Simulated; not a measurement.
Fluorite SrCl₂

Calculation: dielectric-dependent PBE hybrid (plane waves, PAW).

Settings: plane-wave cutoff 460 eV, 6×6×6 k mesh, Fermi–Dirac smearing 0.01 eV, exact-exchange fraction 0.343 as found, scalar-relativistic PAW data made under PBE.

Cell (measured lattice):

SrCl₂ has the cubic space group Fm-3m (No. 225), the fluorite structure, Pearson symbol cF12. Lattice parameters: a = 6.9744 Å, b = 6.9744 Å, c = 6.9744 Å, α = 90.00°, β = 90.00°, γ = 90.00°. Sr on 4a sees 8 Cl at 3.020 Å (cubic). Cl on 8c is coordinated by 4 Sr at 3.020 Å (tetrahedral). (Neighbours: up to the widest gap in distance over summed covalent radii, below 1.35, at either atom; cation-cation and far metal-metal contacts left out.)
(The calculation used a cell of 3 atoms; values per cell refer to that cell.)

```
Item                                                              Result
-------------------------------------------  ---------------------------
band gap                                     8.11 eV (on the SCF k mesh)
smallest direct gap on the k points sampled                      8.35 eV
Γ–Γ gap                                                          8.49 eV
```

Measured, for comparison: band gap 7.5 eV (temperature not stated, not corrected to a static lattice; as tabulated in Aguado et al. (1999), arXiv:cond-mat/9901145).

Note: cell and atoms aren't relaxed at this level (pressure 0.2 GPa).

Spin–orbit coupling is not included.

The computed numbers hold no vibrational or temperature effects.

The program is a quantum-chemistry and plane-wave code.
